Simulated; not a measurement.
# BH2O (doublet): wave-function methods side by side at distance O2–H4 = 1.805 Å, cc-pVDZ, part 2 of 2

Gaussian basis; cc-pVDZ, core rule «outside noble gas», up to 2 orbitals frozen. Earlier steps stand in the parts before.

## (9) CASSCF and MRCISD+Q, 3 electrons in 3 orbitals

in.yaml reads:

```yaml
crystal:
  periodic: [false, false, false]
  atoms:
    - {symbol: B, position_ang: [0.000000, -0.216561, 0.761339]}
    - {symbol: O, position_ang: [0.000000, 0.182599, -0.510549]}
    - {symbol: H, position_ang: [0.000000, 0.580840, 1.658986]}
    - {symbol: H, position_ang: [0.000000, -1.156505, -1.720849]}
basis:
  gaussian: {orbitals: cc-pVDZ}
magnetization: {spin_polarized: false, initial_magnetization: 1}
correlation: {method: fic_mrcisd_q, electrons: outside_noble_gas, active_space: {window: {electrons: 3, orbitals: 3}}}
```

On the command line:

```
dft run in.yaml --threads 1 --pin off --events-out ev --progress --plain --max-ram 2393MiB
```

Output (excerpt; [...] marks lines left out):

```text
Functional definition: HF
  name "HF"
  cite "Fock, Z. Phys. 61, 126 (1930) doi:10.1007/BF01340294"
  parent pbe
[...]
345 factors; integrals over basis functions are off by at most 1.1e-3 eV
[...]
mean field -2736.81908173 eV, -100.5762461711 hartree, gradient 2.7e-6 eV, S^2 0.750000; 0 other end points of the search recorded, 0 dependent functions left out
reference -2736.81908173 eV, -100.5762461711 hartree; 8, 7 occupied and 30, 31 virtual orbitals, 345 factors
state -2737.97711686 eV, -100.6188031770 hartree
contracted CI cycle   1: correlation 0.00000000 eV, 0.0000000000 hartree, residual 2.62e1 eV
contracted CI cycle   2: correlation -6.23140804 eV, -0.2290000216 hartree, residual 4.84e0 eV
contracted CI cycle   3: correlation -6.55353999 eV, -0.2408381524 hartree, residual 1.48e0 eV
contracted CI cycle   4: correlation -6.58817837 eV, -0.2421110894 hartree, residual 4.73e-1 eV
contracted CI cycle   5: correlation -6.59247023 eV, -0.2422688124 hartree, residual 1.90e-1 eV
contracted CI cycle   6: correlation -6.59303238 eV, -0.2422894709 hartree, residual 6.49e-2 eV
contracted CI cycle   7: correlation -6.59310078 eV, -0.2422919847 hartree, residual 2.25e-2 eV
contracted CI cycle   8: correlation -6.59311038 eV, -0.2422923375 hartree, residual 9.21e-3 eV
contracted CI cycle   9: correlation -6.59311202 eV, -0.2422923976 hartree, residual 4.07e-3 eV
contracted CI cycle  10: correlation -6.59311232 eV, -0.2422924086 hartree, residual 1.58e-3 eV
contracted CI cycle  11: correlation -6.59311235 eV, -0.2422924101 hartree, residual 5.30e-4 eV
state -2737.97711686 eV, -100.6188031770 hartree; corrected -2745.18214656 eV, -100.8835831349 hartree
Total energy: -2745.18214656 eV, -100.8835831349 hartree
```

Run time: 0.54 s. Hardware: 1 thread of Arm Neoverse V1, shared host.

From the report: 9 determinants; active occupations 1.85, 0.99, 0.16.

## (10) CASSCF and NEVPT2, 3 electrons in 3 orbitals

Edit in.yaml of step 9 so:

```diff
@@ -10,2 +10,2 @@
 magnetization: {spin_polarized: false, initial_magnetization: 1}
-correlation: {method: fic_mrcisd_q, electrons: outside_noble_gas, active_space: {window: {electrons: 3, orbitals: 3}}}
+correlation: {method: sc_nevpt2, electrons: outside_noble_gas, active_space: {window: {electrons: 3, orbitals: 3}}}
```

Same command.

Output:

```text
Functional definition: HF
  name "HF"
  cite "Fock, Z. Phys. 61, 126 (1930) doi:10.1007/BF01340294"
  parent pbe
  exchange = exact_x
  correlation = 0
345 factors; integrals over basis functions are off by at most 1.1e-3 eV
mean field evaluation 1: about -2732.6208 eV, gradient 3.9e1 eV
mean field evaluation 2: about -2732.6229 eV, gradient 3.9e1 eV
mean field evaluation 4: about -2736.6783 eV, gradient 3.5e0 eV
mean field evaluation 8: about -2736.8181 eV, gradient 2.5e-1 eV
mean field -2736.81908173 eV, -100.5762461711 hartree, gradient 2.7e-6 eV, S^2 0.750000; 0 other end points of the search recorded, 0 dependent functions left out
reference -2736.81908173 eV, -100.5762461711 hartree; 8, 7 occupied and 30, 31 virtual orbitals, 345 factors
state -2737.97711686 eV, -100.6188031770 hartree
state -2737.97711686 eV, -100.6188031770 hartree; corrected -2744.60156089 eV, -100.8622470048 hartree
Total energy: -2744.60156089 eV, -100.8622470048 hartree
```

Run time: 0.33 s. Hardware: 1 thread of Arm Neoverse V1, shared host.

From the report: 9 determinants; active occupations 1.85, 0.99, 0.16.

## (11) CASSCF and MRCISD+Q, 11 electrons in 10 orbitals

Edit in.yaml of step 10 so:

```diff
@@ -10,2 +10,2 @@
 magnetization: {spin_polarized: false, initial_magnetization: 1}
-correlation: {method: sc_nevpt2, electrons: outside_noble_gas, active_space: {window: {electrons: 3, orbitals: 3}}}
+correlation: {method: fic_mrcisd_q, electrons: outside_noble_gas, active_space: {window: {electrons: 11, orbitals: 10}, shells: [{species: B, l: s, shell: 2}, {species: B, l: p, shell: 2}, {species: H, l: s, shell: 1}, {species: O, l: s, shell: 2}, {species: O, l: p, shell: 2}]}}
```

Same command.

Output (excerpt; [...] marks lines left out):

```text
Functional definition: HF
  name "HF"
  cite "Fock, Z. Phys. 61, 126 (1930) doi:10.1007/BF01340294"
  parent pbe
[...]
667 factors; integrals over basis functions are off by at most 2.1e-7 eV
[...]
mean field -2736.81916236 eV, -100.5762491339 hartree, gradient 2.7e-6 eV, S^2 0.750000; 0 other end points of the search recorded, 0 dependent functions left out
reference -2736.81916236 eV, -100.5762491339 hartree; 8, 7 occupied and 30, 31 virtual orbitals, 667 factors
state -2741.13558869 eV, -100.7348748760 hartree
contracted CI cycle   1: correlation 0.00000000 eV, 0.0000000000 hartree, residual 2.16e1 eV
contracted CI cycle   2: correlation -3.92394093 eV, -0.1442021694 hartree, residual 3.90e0 eV
contracted CI cycle   3: correlation -4.06894267 eV, -0.1495308851 hartree, residual 8.63e-1 eV
contracted CI cycle   4: correlation -4.07682917 eV, -0.1498207085 hartree, residual 2.19e-1 eV
contracted CI cycle   5: correlation -4.07728475 eV, -0.1498374507 hartree, residual 4.78e-2 eV
contracted CI cycle   6: correlation -4.07730686 eV, -0.1498382634 hartree, residual 1.17e-2 eV
contracted CI cycle   7: correlation -4.07730820 eV, -0.1498383127 hartree, residual 3.11e-3 eV
contracted CI cycle   8: correlation -4.07730829 eV, -0.1498383160 hartree, residual 6.97e-4 eV
state -2741.13558869 eV, -100.7348748760 hartree; corrected -2745.39826851 eV, -100.8915254701 hartree
Total energy: -2745.39826851 eV, -100.8915254701 hartree
Checks for a lower state left out: starts, orbital_swaps
```

Wall time 9.5 s (1 thread of Arm Neoverse V1, shared host); peak memory 0.54 GiB.

From the report: 26,656 determinants; active occupations 2.00, 1.98, 1.97, 1.95, 1.92, 1.00, 0.09, 0.05, 0.03, 0.02.

## (12) CASSCF and NEVPT2, 11 electrons in 10 orbitals

in.yaml reads:

```yaml
crystal:
  periodic: [false, false, false]
  atoms:
    - {symbol: B, position_ang: [0.000000, -0.216561, 0.761339]}
    - {symbol: O, position_ang: [0.000000, 0.182599, -0.510549]}
    - {symbol: H, position_ang: [0.000000, 0.580840, 1.658986]}
    - {symbol: H, position_ang: [0.000000, -1.156505, -1.720849]}
basis:
  gaussian: {orbitals: cc-pVDZ}
magnetization: {spin_polarized: false, initial_magnetization: 1}
correlation: {method: sc_nevpt2, electrons: outside_noble_gas, active_space: {window: {electrons: 11, orbitals: 10}, shells: [{species: B, l: s, shell: 2}, {species: B, l: p, shell: 2}, {species: H, l: s, shell: 1}, {species: O, l: s, shell: 2}, {species: O, l: p, shell: 2}]}}
```

Launched as before.

Output:

```text
Functional definition: HF
  name "HF"
  cite "Fock, Z. Phys. 61, 126 (1930) doi:10.1007/BF01340294"
  parent pbe
  exchange = exact_x
  correlation = 0
667 factors; integrals over basis functions are off by at most 2.1e-7 eV
mean field evaluation 1: about -2732.6208 eV, gradient 3.9e1 eV
mean field evaluation 2: about -2732.6230 eV, gradient 3.9e1 eV
mean field evaluation 4: about -2736.6784 eV, gradient 3.5e0 eV
mean field evaluation 8: about -2736.8181 eV, gradient 2.5e-1 eV
mean field -2736.81916236 eV, -100.5762491339 hartree, gradient 2.7e-6 eV, S^2 0.750000; 0 other end points of the search recorded, 0 dependent functions left out
reference -2736.81916236 eV, -100.5762491339 hartree; 8, 7 occupied and 30, 31 virtual orbitals, 667 factors
state -2741.13558869 eV, -100.7348748760 hartree
state -2741.13558869 eV, -100.7348748760 hartree; corrected -2744.57701601 eV, -100.8613449972 hartree
Total energy: -2744.57701601 eV, -100.8613449972 hartree
Checks for a lower state left out: starts, orbital_swaps
```

Wall time 6 s (1 thread of Arm Neoverse V1, shared host).

From the report: 26,656 determinants; active occupations 2.00, 1.98, 1.97, 1.95, 1.92, 1.00, 0.09, 0.05, 0.03, 0.02.

## (13) Natural occupations

Natural occupations of the CASSCF valence state about the gap (report; correlated orbitals 1 to 10): 1.997, 1.978, 1.966, 1.948, 1.922, 0.999, 0.089, 0.054, 0.027, 0.021. The count of effectively unpaired electrons, Σ n²(2 − n)², is 1.08; a single determinant of this spin has 1.

## (14) Misses and costs

No level here is safe as a reference; RCCSDT(Q) serves as a yardstick only. Rows without a time come out of other runs: HF, MP2 and CCSD of CCSD(T), CCSDT of CCSDT(Q), CASSCF and MRCISD of the multireference runs.

```tsv
method	energy from the lowest RHF (meV)	from RCCSDT(Q) (meV)	time
RHF	0.0	+8625.9	
RMP2	-8081.6	+544.3	
UMP2	-6963.7	+1662.2	
CISD	-7560.7	+1065.2	1.3 s
RCCSD	-8185.3	+440.6	
UCCSD	-8157.4	+468.5	
RCCSD(T)	-8575.3	+50.6	1.7 s
UCCSD(T)	-8498.6	+127.3	4.3 s
BCCD(T)	-8571.3	+54.6	2 s
RCCSDT	-8598.4	+27.5	
UCCSDT	-8606.9	+19.0	
RCCSDT(Q)	-8625.9	0	26 s
UCCSDT(Q)	-8677.5	-51.6	28 s
CASSCF pair	-1158.0	+7467.9	
NEVPT2 pair	-7782.5	+843.4	0.33 s
MRCISD pair	-7751.1	+874.8	
MRCISD+Q pair	-8363.1	+262.8	0.54 s
CASSCF valence	-4316.5	+4309.4	
NEVPT2 valence	-7757.9	+868.0	6 s
MRCISD valence	-8393.8	+232.1	
MRCISD+Q valence	-8579.2	+46.7	9.5 s
```

Among the levels timed on like hardware and quicker than the yardstick, those that no quicker one beats, quickest first: NEVPT2 pair (0.33 s, +843.4 meV); MRCISD+Q pair (0.54 s, +262.8 meV); RCCSD(T) (1.7 s, +50.6 meV); MRCISD+Q valence (9.5 s, +46.7 meV).

Left out of the table: UHF (another determinant or state than the rows shown).

## (15) Results

The summary covers parts 1 to 2.

```
                      quantity        value
RCCSDT(Q) below the RHF energy   -8.6259 eV
           RMP2 from RCCSDT(Q)   +544.3 meV
           UMP2 from RCCSDT(Q)  +1662.2 meV
          RCCSD from RCCSDT(Q)   +440.6 meV
       RCCSD(T) from RCCSDT(Q)    +50.6 meV
       UCCSD(T) from RCCSDT(Q)   +127.3 meV
      UCCSDT(Q) from RCCSDT(Q)    -51.6 meV
    NEVPT2 pair from RCCSDT(Q)   +843.4 meV
  MRCISD+Q pair from RCCSDT(Q)   +262.8 meV
 NEVPT2 valence from RCCSDT(Q)   +868.0 meV
                 T1 diagnostic        0.039
effectively unpaired electrons         1.08
```

In words: RCCSD(T) misses by +50.6 meV, 0.6 % of the correlation energy. CCSD(T) misses by +50.6 meV on the restricted determinant and by +127.3 meV on the unrestricted one; the two need not hold the same state or core. One determinant dominates. Coupled cluster took another determinant than the lowest Hartree-Fock one. Warnings: spin contamination; coupled cluster took another determinant than the lowest.
